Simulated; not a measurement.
According to the unnamed program at the PBEsol level (PAW), PbO₂ in the rutile structure (P4_2/mnm) relaxes to a = 4.998 Å, c = 3.411 Å. Pb has 6 nearest neighbours from 2.17 Å (octahedral); O has 3 nearest neighbours from 2.17 Å (trigonal planar). Against the elements it lies at -80 kJ/mol of atoms, with no fitted shifts.

Electronic character: metallic (no gap). With spin–orbit coupling, PBEsol still gives a metal.

The bulk modulus is 123 GPa. The highest mode at Γ lies at 612 cm^-1.

Measured, for comparison: a (Å) 4.958 [room temperature; as given in Zenji Hiroi, Progress in Solid State Chemistry (2015), arXiv:1503.02262] against 4.998; c (Å) 3.388 [room temperature; as given in Zenji Hiroi, Progress in Solid State Chemistry (2015), arXiv:1503.02262] against 3.411; ΔH_f (eV/atom) -0.95 [room temperature; 298 K; as given in arXiv:1811.08952] against -0.83. The calculation is for a static lattice.

The PBEsol relaxation kept the symmetry of its start; of distortions, only those at the zone centre were tested. A small band overlap can be real or an error of a semilocal functional. As this level gives no gap, phonon frequencies hold no LO–TO term and depend on the k-mesh and smearing (Fermi–Dirac, 0.1 eV here). The references are the lowest solids computed at this level, not always the standard phases (solids in place of the gases). Scalar-relativistic: spin–orbit coupling is off unless named, which matters more the heavier the elements.

Potentials: the later of the program's two PAW sets.
